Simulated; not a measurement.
# The lithium atom (doublet): density functionals in def2-TZVP, part 2 of 2

Gaussian basis; def2-TZVP, all electrons in the functionals, frozen cores in the correlation of double hybrids and RPA.

## 15. wB97M-V (unrestricted)

Input file in.yaml:

```yaml
crystal:
  periodic: [false, false, false]
  atoms:
    - {symbol: Li, position_ang: [0.000000, 0.000000, 0.000000]}
basis:
  gaussian: {orbitals: def2-TZVP}
magnetization: {spin_polarized: true, initial_magnetization: 1}
hamiltonian: {xc: {name: wB97M-V}}
output: {orbitals: {seedname: orbitals}}
```

On the command line:

```console
$ dft run in.yaml --threads 1 --pin off --events-out ev --progress --plain --max-ram 2393MiB
```

What it wrote:

```text
Functional definition: wB97M-V
  name "wB97M-V"
  cite "Mardirossian & Head-Gordon, J. Chem. Phys. 144, 214110 (2016) doi:10.1063/1.4952647"
  cite "Becke, J. Chem. Phys. 107, 8554 (1997) doi:10.1063/1.475007"
  cite "Vydrov & Van Voorhis, J. Chem. Phys. 133, 244103 (2010) doi:10.1063/1.3521275"
  # Of w^i u^j: cxij and so on, Table III.
  parameter omega = 0.3/bohr
  parameter cx = 0.15
  parameter cx01 = 1.007
  parameter cx10 = 0.259
  parameter css00 = 0.443
  parameter css04 = -1.437
  parameter css10 = -4.535
  parameter css20 = -3.390
  parameter css43 = 4.278
  parameter cos00 = 1.000
  parameter cos10 = 1.358
  parameter cos20 = 2.924
  parameter cos21 = -8.812
  parameter cos60 = -1.390
  parameter cos61 = 9.142
  parameter b = 6.0
  parameter c = 0.01
  gx(w, u) = 1 - cx + cx01*u + cx10*w
  gss(w, u) = css00 + css04*u^4 + css10*w + css20*w^2 + css43*w^4*u^3
  gos(w, u) = cos00 + cos10*w + (cos20 + cos21*u)*w^2 + (cos60 + cos61*u)*w^6
  exchange = spin_sum(e_x_unif_sr(omega)*gx(b97_w, b97_u_x)) + cx*exact_x_sr(omega) + exact_x_lr(omega)
  correlation = spin_sum(e_c_pw_mod_same_spin*gss(b97_w, b97_u_same))
      + integral(e_c_pw_mod_opposite_spin*gos(b97_w_opposite, b97_u_opposite)) + vv10(b, c)
122 factors; their error is unknown
23 factors; integrals over basis functions are off by at most 1.1e-4 eV
mean field evaluation 1: about -203.3229 eV, gradient 5.2e-1 eV
mean field evaluation 2: about -203.3253 eV, gradient 8.6e-2 eV
mean field evaluation 4: about -203.3253 eV, gradient 1.0e-2 eV
mean field evaluation 8: about -203.3253 eV, gradient 5.9e-5 eV
mean field -203.32526096 eV, -7.4720655216 hartree, gradient 5.9e-5 eV, S^2 0.750029; 0 other end points of the search recorded, 0 dependent functions left out
reference -203.32528973 eV, -7.4720665787 hartree; 2, 1 occupied and 12, 13 virtual orbitals, 122 factors
Total energy: -203.32528973 eV, -7.4720665787 hartree
```

It took 1.2 s on 1 thread of AMD EPYC 7R43, shared host.

From the report: ⟨S²⟩ of the determinant 0.750 (pure doublet: 0.75).

## 16. HSE06 (unrestricted)

in.yaml, as its differences from that of step 15:

```diff
@@ -7,3 +7,2 @@
 magnetization: {spin_polarized: true, initial_magnetization: 1}
-hamiltonian: {xc: {name: wB97M-V}}
-output: {orbitals: {seedname: orbitals}}
+hamiltonian: {xc: {name: HSE06}}
```

Same command.

What it wrote:

```text
Functional definition: HSE06
  name "HSE06"
  cite "Heyd, Scuseria & Ernzerhof, J. Chem. Phys. 118, 8207 (2003) doi:10.1063/1.1564060"
  cite "Krukau, Vydrov, Izmaylov & Scuseria, J. Chem. Phys. 125, 224106 (2006) doi:10.1063/1.2404663"
  cite "Heyd & Scuseria, J. Chem. Phys. 120, 7274 (2004) doi:10.1063/1.1668634"
  cite "Ernzerhof & Perdew, J. Chem. Phys. 109, 3313 (1998) doi:10.1063/1.476928"
  cite "Perdew, Burke & Ernzerhof, Phys. Rev. Lett. 77, 3865 (1996) doi:10.1103/PhysRevLett.77.3865"
  parent pbe
  parameter a = 0.25
  parameter omega = 0.11/bohr
  # The whole range is PBE's own exchange, as in plane waves. The composition of these papers is wPBEh.
  exchange = pbe_x - a*pbe_x_sr(omega) + a*exact_x_sr(omega)
  correlation = pbe_c
122 factors; their error is unknown
11 factors; integrals over basis functions are off by at most 2.4e-4 eV
mean field evaluation 1: about -203.1542 eV, gradient 3.0e-1 eV
mean field evaluation 2: about -203.1541 eV, gradient 3.1e-1 eV
mean field evaluation 4: about -203.1561 eV, gradient 4.4e-2 eV
mean field evaluation 8: about -203.1561 eV, gradient 4.3e-5 eV
mean field -203.15609381 eV, -7.4658487434 hartree, gradient 7.4e-7 eV, S^2 0.750001; 0 other end points of the search recorded, 0 dependent functions left out
reference -203.15612698 eV, -7.4658499624 hartree; 2, 1 occupied and 12, 13 virtual orbitals, 122 factors
Total energy: -203.15612698 eV, -7.4658499624 hartree
```

Wall time 0.57 s (1 thread of AMD EPYC 7R43, shared host).

From the report: ⟨S²⟩ of the determinant 0.750 (pure doublet: 0.75).

## 17. B2PLYP (unrestricted)

in.yaml, as its differences from that of step 16:

```diff
@@ -7,2 +7,3 @@
 magnetization: {spin_polarized: true, initial_magnetization: 1}
-hamiltonian: {xc: {name: HSE06}}
+hamiltonian: {xc: {name: B2PLYP}}
+correlation: {electrons: outside_noble_gas}
```

Same command.

What it wrote:

```text
Functional definition: B2PLYP
  name "B2PLYP"
  cite "Grimme, J. Chem. Phys. 124, 034108 (2006) doi:10.1063/1.2148954"
  cite "Becke, Phys. Rev. A 38, 3098 (1988) doi:10.1103/PhysRevA.38.3098"
  cite "Lee, Yang & Parr, Phys. Rev. B 37, 785 (1988) doi:10.1103/PhysRevB.37.785"
  parameter a = 0.53
  parameter c = 0.27
  exchange = (1 - a)*b88_x + a*exact_x
  correlation = (1 - c)*lyp_c + c*(mp2_os + mp2_ss)
59 factors; integrals over basis functions are off by at most 1.7e-4 eV
mean field evaluation 1: about -203.2421 eV, gradient 6.0e-1 eV
mean field evaluation 2: about -203.2403 eV, gradient 5.7e-1 eV
mean field evaluation 4: about -203.2542 eV, gradient 1.3e-2 eV
mean field evaluation 8: about -203.2534 eV, gradient 1.3e-3 eV
mean field -203.25338176 eV, -7.4694240096 hartree, gradient 5.1e-6 eV, S^2 0.750018; 0 other end points of the search recorded, 0 dependent functions left out
1 core orbitals not correlated: weight in the atoms' cores, before any rotation towards them, 1.000 or more for the frozen orbitals, at most 0.000 for the correlated occupied ones
reference -203.25349125 eV, -7.4694280333 hartree; 1, 0 occupied and 12, 13 virtual orbitals, 59 factors
second order 0.00000000 eV of doubles, -0.00000000 eV of singles
Total energy: -203.25349125 eV, -7.4694280333 hartree
```

It took 0.33 s on 1 thread of AMD EPYC 7R43, shared host.

From the report: ⟨S²⟩ of the determinant 0.750 (pure doublet: 0.75).

## 18. PBE-QIDH (unrestricted)

in.yaml, as its differences from that of step 17:

```diff
@@ -7,3 +7,3 @@
 magnetization: {spin_polarized: true, initial_magnetization: 1}
-hamiltonian: {xc: {name: B2PLYP}}
+hamiltonian: {xc: {name: PBE-QIDH}}
 correlation: {electrons: outside_noble_gas}
```

Same command.

What it wrote:

```text
Functional definition: PBE-QIDH
  name "PBE-QIDH"
  cite "Brémond, Sancho-García, Pérez-Jiménez & Adamo, J. Chem. Phys. 141, 031101 (2014) doi:10.1063/1.4890314"
  cite "Perdew, Burke & Ernzerhof, Phys. Rev. Lett. 77, 3865 (1996) doi:10.1103/PhysRevLett.77.3865"
  parameter a = 3^(-1/3)
  parameter c = 1/3
  exchange = (1 - a)*pbe_x + a*exact_x
  correlation = (1 - c)*pbe_c + c*(mp2_os + mp2_ss)
59 factors; integrals over basis functions are off by at most 1.7e-4 eV
mean field evaluation 1: about -202.9726 eV, gradient 6.3e-1 eV
mean field evaluation 2: about -202.9718 eV, gradient 6.1e-1 eV
mean field evaluation 4: about -202.9917 eV, gradient 6.8e-3 eV
mean field evaluation 8: about -202.9905 eV, gradient 6.3e-4 eV
mean field -202.99048973 eV, -7.4597629058 hartree, gradient 8.8e-7 eV, S^2 0.750009; 0 other end points of the search recorded, 0 dependent functions left out
1 core orbitals not correlated: weight in the atoms' cores, before any rotation towards them, 1.000 or more for the frozen orbitals, at most 0.000 for the correlated occupied ones
reference -202.99049993 eV, -7.4597632805 hartree; 1, 0 occupied and 12, 13 virtual orbitals, 59 factors
second order 0.00000000 eV of doubles, -0.00000000 eV of singles
Total energy: -202.99049993 eV, -7.4597632805 hartree
```

Run time: 0.45 s. Hardware: 1 thread of AMD EPYC 7R43, shared host.

From the report: ⟨S²⟩ of the determinant 0.750 (pure doublet: 0.75).

## 19. RPA-PBE

Input file in.yaml:

```yaml
crystal:
  periodic: [false, false, false]
  atoms:
    - {symbol: Li, position_ang: [0.000000, 0.000000, 0.000000]}
basis:
  gaussian: {orbitals: def2-TZVP}
magnetization: {spin_polarized: true, initial_magnetization: 1}
hamiltonian: {xc: {name: PBE}}
correlation: {method: rpa, electrons: outside_noble_gas}
```

Launched as before.

What it wrote:

```text
Functional definition: PBE
  name "PBE"
  cite "Perdew, Burke & Ernzerhof, Phys. Rev. Lett. 77, 3865 (1996) doi:10.1103/PhysRevLett.77.3865"
  parent pbe
  parameter kappa = 0.804
  parameter beta = 0.06672455060314922
  exchange = pbe_x(kappa = kappa, mu = beta*pi^2/3)
  correlation = pbe_c(beta = beta)
59 factors; integrals over basis functions are off by at most 1.7e-4 eV
mean field evaluation 1: about -203.0569 eV, gradient 4.2e-1 eV
mean field evaluation 2: about -203.0484 eV, gradient 3.5e-1 eV
mean field evaluation 4: about -203.0492 eV, gradient 8.0e-3 eV
mean field evaluation 8: about -203.0491 eV, gradient 5.1e-4 eV
mean field -203.04913811 eV, -7.4619181939 hartree, gradient 3.3e-6 eV, S^2 0.750000; 0 other end points of the search recorded, 0 dependent functions left out
1 core orbitals not correlated: weight in the atoms' cores, before any rotation towards them, 1.000 or more for the frozen orbitals, at most 0.000 for the correlated occupied ones
reference -202.20444091 eV, -7.4308761444 hartree; 1, 0 occupied and 12, 13 virtual orbitals, 59 factors
Total energy: -202.66218545 eV, -7.4476979459 hartree
```

Wall time 0.51 s (1 thread of AMD EPYC 7R43, shared host).

From the report: ⟨S²⟩ of the determinant 0.750 (pure doublet: 0.75).

## 20. Side by side

| functional | energy (eV) | ⟨S²⟩ | time |
| --- | --- | --- | --- |
| SPW92 | -199.8168 | 0.750 | 0.24 s |
| PBE | -203.0492 | 0.750 | 0.42 s |
| BLYP | -203.6076 | 0.750 | 0.39 s |
| revPBE | -203.7214 | 0.750 | 0.42 s |
| r2SCAN | -203.5284 | 0.750 | 0.7 s |
| B97M-V | -204.2847 | 0.750 | 1 s |
| PBE0 | -203.1888 | 0.750 | 0.39 s |
| B3LYP | -203.8894 | 0.750 | 0.3 s |
| r2SCANh | -203.5237 | 0.750 | 0.94 s |
| r2SCAN0 | -203.5174 | 0.750 | 0.97 s |
| BHLYP | -203.6454 | 0.750 | 0.36 s |
| CAM-B3LYP | -203.3044 | 0.750 | 0.39 s |
| wB97X-V | -203.5136 | 0.750 | 1.5 s |
| wB97M-V | -203.3253 | 0.750 | 1.2 s |
| HSE06 | -203.1561 | 0.750 | 0.57 s |
| B2PLYP | -203.2535 | 0.750 | 0.33 s |
| PBE-QIDH | -202.9905 | 0.750 | 0.45 s |
| RPA-PBE | -202.6622 | 0.750 | 0.51 s |

Orbital levels of the runs that wrote orbitals: PBE HOMO -3.22, LUMO -1.12 eV; PBE0 HOMO -3.83, LUMO -0.52 eV; wB97M-V HOMO -4.77, LUMO 1.03 eV.

## 21. Outcome

What follows sums up all 2 parts.

```
                quantity                        value
spread of total energies                       4.5 eV
       quickest, slowest  SPW92 0.24 s, wB97X-V 1.5 s
```

Total energies of different functionals can't be ranked; only differences within one functional count. These atomic energies are the zero for atomisation energies at the same level.
